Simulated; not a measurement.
# The cluster GeO2: single points with varied inputs

Aim: run the cluster GeO2 under a spread of inputs, and see what each costs and gives.

Program: an electronic-structure code, Gaussian basis. Level of theory: the settings change from run to run. These are calculated values, not measurements.

## Step 1: The relaxed structure

An earlier PBE0-D4 in a triple-zeta def2 set relaxation fixed the geometry.

3 atoms, charge 0, spin multiplicity 1.

Atoms are counted from 1 here; the program's logs count them from 0.

Bond lengths: Ge1–O2 1.613 Å, Ge1–O3 1.613 Å. Angles: O2–Ge1–O3 179.9°.

## Step 2: BHLYP/cc-pVTZ

This run has coordinates scaled by 0.92, a point charge of 2.00 e beside it.

Contents of in.yaml:

```yaml
crystal:
  periodic: [false, false, false]
  atoms:
    - {symbol: Ge, position_ang: [0.000089, -0.000382, -0.000675]}
    - {symbol: O, position_ang: [-1.298240, -0.685803, 0.213930]}
    - {symbol: O, position_ang: [1.298151, 0.686176, -0.213255]}
basis:
  gaussian: {orbitals: cc-pVTZ, point_charges: [{charge: 2.00, position_ang: [4.967, -0.024, -0.407]}]}
hamiltonian: {xc: {name: BHLYP}}
scf: {omitted_lower_state_checks: [starts]}
output: {forces: true}
```

The run is started by

```console
$ dft run in.yaml --threads 4 --pin off --events-out ev --progress --plain --max-ram 3916MiB
```

Log:

```text
Functional definition: BHLYP
  name "BHLYP"
  cite "Becke, J. Chem. Phys. 98, 1372 (1993) doi:10.1063/1.464304"
  cite "Becke, Phys. Rev. A 38, 3098 (1988) doi:10.1103/PhysRevA.38.3098"
  cite "Lee, Yang & Parr, Phys. Rev. B 37, 785 (1988) doi:10.1103/PhysRevB.37.785"
  parameter a = 0.5
  exchange = (1 - a)*b88_x + a*exact_x
  correlation = lyp_c
these checks for a lower state are left out or cut short: starts
833 factors; their error is unknown
mean field evaluation 1: about -60600.0050 eV, gradient 7.7e1 eV
mean field evaluation 2: about -60585.1665 eV, gradient 1.2e2 eV
mean field evaluation 4: about -60609.7625 eV, gradient 7.2e0 eV
mean field evaluation 8: about -60610.2704 eV, gradient 6.8e-1 eV
mean field evaluation 16: about -60610.2707 eV, gradient 1.9e-5 eV
mean field -60610.27065846 eV, -2227.3863635812 hartree, gradient 1.9e-5 eV, S^2 0.000000; 0 other end points of the search recorded, 0 dependent functions left out
the calculation of the forces begins
reference -60610.27078389 eV, -2227.3863681907 hartree; 24, 24 occupied and 79, 79 virtual orbitals, 833 factors
Total energy: -60610.27078389 eV, -2227.3863681907 hartree
Atom 0 at     0.000089    -0.000382    -0.000675 Å, force    -1.711279    -0.309575     0.182577 eV/Å
Atom 1 at    -1.298240    -0.685803     0.213930 Å, force    -7.184423    -3.909450     1.202660 eV/Å
Atom 2 at     1.298151     0.686176    -0.213255 Å, force     9.417222     3.987391    -1.392801 eV/Å
Dipole moment:    -0.384600    -0.061807     0.040051 e Å
Checks for a lower state left out: starts
```

It took 0.65 s on 4 threads of Arm Neoverse V2, shared host.

Largest force 10.321 eV/Å, dipole 1.88 D.

## Step 3: CAM-B3LYP/aug-cc-pVDZ


Contents of in.yaml:

```yaml
crystal:
  periodic: [false, false, false]
  atoms:
    - {symbol: Ge, position_ang: [-0.029515, -0.114873, -0.329414]}
    - {symbol: O, position_ang: [-1.165253, -0.876033, 0.552107]}
    - {symbol: O, position_ang: [1.558013, 0.927422, -0.187632]}
basis:
  gaussian: {orbitals: aug-cc-pVDZ}
total_charge: -1
magnetization: {spin_polarized: true, initial_magnetization: 1}
hamiltonian: {xc: {name: CAM-B3LYP}, dispersion: d3bjatm}
scf: {omitted_lower_state_checks: [starts]}
output: {forces: true}
```

The command is unchanged.

Log:

```text
Functional definition: CAM-B3LYP
  name "CAM-B3LYP"
  cite "Yanai, Tew & Handy, Chem. Phys. Lett. 393, 51 (2004) doi:10.1016/j.cplett.2004.06.011"
  cite "Iikura, Tsuneda, Yanai & Hirao, J. Chem. Phys. 115, 3540 (2001) doi:10.1063/1.1383587"
  cite "Becke, Phys. Rev. A 38, 3098 (1988) doi:10.1103/PhysRevA.38.3098"
  cite "Lee, Yang & Parr, Phys. Rev. B 37, 785 (1988) doi:10.1103/PhysRevB.37.785"
  cite "Vosko, Wilk & Nusair, Can. J. Phys. 58, 1200 (1980) doi:10.1139/p80-159"
  parameter alpha = 0.19
  parameter beta = 0.46
  parameter omega = 0.33/bohr
  parameter ac = 0.81
  # Exact exchange under (alpha + beta erf(omega r))/r, Becke's under what is left of 1/r.
  exchange = (1 - alpha - beta)*b88_x + beta*b88_x_sr(omega) + alpha*exact_x + beta*exact_x_lr(omega)
  correlation = (1 - ac)*vwn5_c + ac*lyp_c
these checks for a lower state are left out or cut short: starts
848 factors; integrals over basis functions are off by at most 5.1e-4 eV
271 factors; integrals over basis functions are off by at most 3.3e-5 eV
mean field evaluation 1: about -60611.7258 eV, gradient 2.2e1 eV
mean field evaluation 2: about -60604.9519 eV, gradient 4.8e1 eV
mean field evaluation 4: about -60614.0446 eV, gradient 3.9e0 eV
mean field evaluation 8: about -60614.1245 eV, gradient 2.7e-1 eV
mean field evaluation 16: about -60614.1295 eV, gradient 3.5e-3 eV
mean field -60614.12946253 eV, -2227.5281720155 hartree, gradient 8.1e-5 eV, S^2 0.765259; 0 other end points of the search recorded, 0 dependent functions left out
the calculation of the forces begins
reference -60614.12956191 eV, -2227.5281756674 hartree; 25, 24 occupied and 57, 58 virtual orbitals, 848 factors
Total energy: -60614.16235520 eV, -2227.5293807985 hartree
Atom 0 at    -0.029515    -0.114873    -0.329414 Å, force     4.121912     2.742812    -1.952158 eV/Å
Atom 1 at    -1.165253    -0.876033     0.552107 Å, force    -1.607736    -1.086020     1.789330 eV/Å
Atom 2 at     1.558013     0.927422    -0.187632 Å, force    -2.514177    -1.656792     0.162828 eV/Å
Dipole moment:    -0.267526    -0.171996    -0.255451 e Å
Checks for a lower state left out: starts
```

Wall time 1.6 s (4 threads of Arm Neoverse V2, shared host).

Largest force 5.322 eV/Å, ⟨S²⟩ 0.765.

## Step 4: PBE0/cc-pVTZ-DK

Set apart from the defaults: multiplicity 3, D3(BJ) dispersion, the search for lower states set to light.

Contents of in.yaml:

```yaml
crystal:
  periodic: [false, false, false]
  atoms:
    - {symbol: Ge, position_ang: [0.000097, -0.000416, -0.000733]}
    - {symbol: O, position_ang: [-1.411130, -0.745438, 0.232532]}
    - {symbol: O, position_ang: [1.411034, 0.745843, -0.231799]}
basis:
  gaussian: {orbitals: cc-pVTZ-DK}
magnetization: {spin_polarized: true, initial_magnetization: 2}
hamiltonian: {xc: {name: PBE0}, dispersion: d3bj}
scf: {lower_state_search: light}
output: {forces: true}
```

Same command.

Log:

```text
Functional definition: PBE0
  name "PBE0"
  cite "Adamo & Barone, J. Chem. Phys. 110, 6158 (1999) doi:10.1063/1.478522"
  cite "Perdew, Burke & Ernzerhof, Phys. Rev. Lett. 77, 3865 (1996) doi:10.1103/PhysRevLett.77.3865"
  parent pbe
  parameter a = 0.25
  parameter kappa = 0.804
  parameter beta = 0.06672455060314922
  exchange = (1 - a)*pbe_x(kappa = kappa, mu = beta*pi^2/3) + a*exact_x
  correlation = pbe_c(beta = beta)
752 factors; their error is unknown
mean field evaluation 1: about -61186.6786 eV, gradient 4.4e1 eV
mean field evaluation 2: about -61162.7506 eV, gradient 8.9e1 eV
mean field evaluation 4: about -61193.4976 eV, gradient 1.7e0 eV
mean field evaluation 8: about -61193.5028 eV, gradient 4.1e-2 eV
mean field evaluation 16: about -61193.7742 eV, gradient 1.0e-4 eV
mean field evaluation 32: about -61193.7742 eV, gradient 1.9e-2 eV
mean field evaluation 64: about -61193.7742 eV, gradient 1.0e-2 eV
mean field -61193.77416160 eV, -2248.8297218088 hartree, gradient 9.1e-9 eV, S^2 2.050960; 4 other end points of the search recorded, 0 dependent functions left out
the calculation of the forces begins
reference -61193.77418510 eV, -2248.8297226724 hartree; 25, 23 occupied and 78, 80 virtual orbitals, 752 factors
Total energy: -61193.80797526 eV, -2248.8309644379 hartree
Relativity: scalar
Atom 0 at     0.000097    -0.000416    -0.000733 Å, force     0.003561    -0.015108    -0.026877 eV/Å
Atom 1 at    -1.411130    -0.745438     0.232532 Å, force    -4.328624    -2.278825     0.725335 eV/Å
Atom 2 at     1.411034     0.745843    -0.231799 Å, force     4.325062     2.293934    -0.698457 eV/Å
Dipole moment:    -0.000151     0.000641     0.001140 e Å
```

Run time: 30 s. Hardware: 4 threads of Arm Neoverse V2, shared host.

Largest force 4.945 eV/Å, dipole 0.01 D, ⟨S²⟩ 2.051.

## Step 5: B3LYP5/def2-SVPD

Options: density fitting with def2-universal-jkfit.

Contents of in.yaml:

```yaml
crystal:
  periodic: [false, false, false]
  atoms:
    - {symbol: Ge, position_ang: [0.000097, -0.000416, -0.000733]}
    - {symbol: O, position_ang: [-1.411130, -0.745438, 0.232532]}
    - {symbol: O, position_ang: [1.411034, 0.745843, -0.231799]}
basis:
  gaussian: {orbitals: def2-SVPD, fitting: {mean_field: def2-universal-jkfit}}
hamiltonian: {xc: {name: B3LYP5}}
```

The command is unchanged.

Log:

```text
Functional definition: B3LYP5
  name "B3LYP5"
  cite "Stephens, Devlin, Chabalowski & Frisch, J. Phys. Chem. 98, 11623 (1994) doi:10.1021/j100096a001"
  cite "Becke, Phys. Rev. A 38, 3098 (1988) doi:10.1103/PhysRevA.38.3098"
  cite "Lee, Yang & Parr, Phys. Rev. B 37, 785 (1988) doi:10.1103/PhysRevB.37.785"
  cite "Vosko, Wilk & Nusair, Can. J. Phys. 58, 1200 (1980) doi:10.1139/p80-159"
  parameter a0 = 0.2
  parameter ax = 0.72
  parameter ac = 0.81
  exchange = (1 - a0 - ax)*slater_x + ax*b88_x + a0*exact_x
  correlation = (1 - ac)*vwn5_c + ac*lyp_c
420 factors; integrals over basis functions are off by at most 2.4e-1 eV
mean field evaluation 1: about -60581.2811 eV, gradient 9.0e1 eV
mean field evaluation 2: about -60499.0186 eV, gradient 2.0e2 eV
mean field evaluation 4: about -60596.7107 eV, gradient 2.9e0 eV
mean field evaluation 8: about -60596.7288 eV, gradient 5.8e-2 eV
mean field -60596.72885210 eV, -2226.8887113765 hartree, gradient 4.1e-5 eV, S^2 0.000000; 0 other end points of the search recorded, 0 dependent functions left out
reference -60596.72905138 eV, -2226.8887186999 hartree; 24, 24 occupied and 60, 60 virtual orbitals, 420 factors
Total energy: -60596.72905138 eV, -2226.8887186999 hartree
```

Run time: 0.45 s. Hardware: 4 threads of Arm Neoverse V2, shared host.

## Step 6: All runs side by side

| level | charge | multiplicity | geometry | functions | energy (eV) | time |
| --- | --- | --- | --- | --- | --- | --- |
| BHLYP/cc-pVTZ | 0 | 1 | scaled, point charge | 103 | -60610.271 | 0.65 s |
| CAM-B3LYP/aug-cc-pVDZ | -1 | 2 | shaken | 82 | -60614.162 | 1.6 s |
| PBE0/cc-pVTZ-DK | 0 | 3 | relaxed | 103 | -61193.808 | 30 s |
| B3LYP5/def2-SVPD | 0 | 1 | relaxed | 84 | -60596.729 | 0.45 s |

## Step 7: What came out

| quantity | value |
| --- | --- |
| runs | 4 |
| quickest | B3LYP5/def2-SVPD, 0.45 s |
| slowest | PBE0/cc-pVTZ-DK, 30 s |

The runs differ in state or geometry as well as level, so their energies can't be set against each other. PBE0/cc-pVTZ-DK took 67 times as long as B3LYP5/def2-SVPD. The jobs differ in tasks and options as well as level.
